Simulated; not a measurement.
According to the unnamed program at the PBE level (PAW), CuCl₂ in the monoclinic phase (C2/m; Cu on 2a, Cl on 4i) relaxes to a = 7.790 Å, b = 3.324 Å, c = 7.545 Å, β = 120.0°. Cu has 4 nearest neighbours from 2.28 Å (square planar); Cl has 2 nearest neighbours from 2.28 Å (bent). Against the elements it lies at -0.52 eV/atom, with no fitted shifts.

The Kohn–Sham gap is 0.17 eV (indirect). The magnetic state found is ferromagnetic. The net moment is 0.33 μB per atom.

Measured, for comparison: ΔH_f (eV/atom) -0.71 [room temperature; 298 K; as given in Amanda Wang, Ryan Kingsbury, Matthew McDermott et al., Scientific Reports (2021), doi:10.1038/s41598-021-94550-5] against -0.52. The calculation is for a static lattice.

The workflow started from a Materials Project entry (that database holds measured and hypothetical structures alike); the Crystallography Open Database files this formula in space group No. 12, but the cells were not matched. Its standing as an ambient phase is unchecked. Symmetry was held in the PBE relaxation; its stability against distortions is not shown here. Magnetic state: ferromagnetic, the only order run, not a proven ground state. The cell computed holds one magnetic atom, so no antiferromagnetic order was within reach. The volume lies over 15 % above that of the usual cell of this phase: another minimum, or an error of the functional. No Hubbard U is applied. A crystal of weakly bound chains computed without a dispersion correction: the cell and the soft elastic constants depend strongly on that. The references are the lowest solids computed at this level, not always the standard phases (solids in place of the gases).

Potentials: the later of the program's two PAW sets.
